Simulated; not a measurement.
Rock-salt TiN, treated with PBE-D4 (plane waves, PAW).

Settings: plane-wave cutoff 520 eV, 22×22×22 k mesh, Fermi–Dirac smearing 0.05 eV, no spin polarisation, scalar-relativistic PAW data made under PBE.

Cell (relaxed at this level):

```xyz
2
Lattice="0.0000 2.1059 2.1059 2.1059 0.0000 2.1059 2.1059 2.1059 0.0000" Properties=species:S:1:pos:R:3 pbc="T T T"
Ti     0.0000     0.0000     0.0000
N      2.1059     2.1059     2.1059
```

Question: Estimate the bulk modulus B0 and pressure derivative B′ of the bulk modulus that the calculation returns.

Answer: 
- bulk modulus B0 = 287 GPa
- pressure derivative B′ of the bulk modulus = 4.2

The run finds no gap.

Measured, for comparison: bulk modulus 288 GPa (temperature not stated, no zero-point or thermal correction; as tabulated in Krasnenko and Brik (2013), arXiv:1306.3139). Computed (rounded) less measured: bulk modulus -0.3 %.

The computed numbers hold no vibrational or temperature effects.
